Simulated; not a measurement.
### Question
TiSe2 (CdI2 type, P-3m1) is relaxed with PBE in a plane-wave PAW code. What lattice parameters of the conventional cell result?

### Answer
a = 3.542 Å, c = 6.712 Å.

### Question
Give the free coordinates with the occupied sites.

### Answer
In one choice of origin and axes:

```json
[
 {"atom": "Ti", "site": "1a", "symmetry": "-3m.", "x": "0.0000", "y": "0.0000", "z": "0.0000"},
 {"atom": "Se", "site": "2d", "symmetry": "3m.", "x": "0.3333", "y": "0.6667", "z": "0.2305"}
]
```

### Question
Is it a metal or does it have a gap at this level?

### Answer
No gap at this level.

Measured, for comparison: a (Å) 3.536 [temperature not stated; as given in Torbjörn Björkman, The Journal of Chemical Physics (2014), arXiv:1406.2436] against 3.542; c (Å) 5.996 [temperature not stated; as given in Torbjörn Björkman, The Journal of Chemical Physics (2014), arXiv:1406.2436] against 6.712. The calculation is for a static lattice.

Symmetry was held in the PBE relaxation. The run is not spin-polarised. A crystal of weakly bound layers computed without a dispersion correction: the cell and the soft elastic constants depend strongly on that. Spin–orbit coupling is left out wherever it is not named.

Potentials: the earlier of the program's two PAW sets.
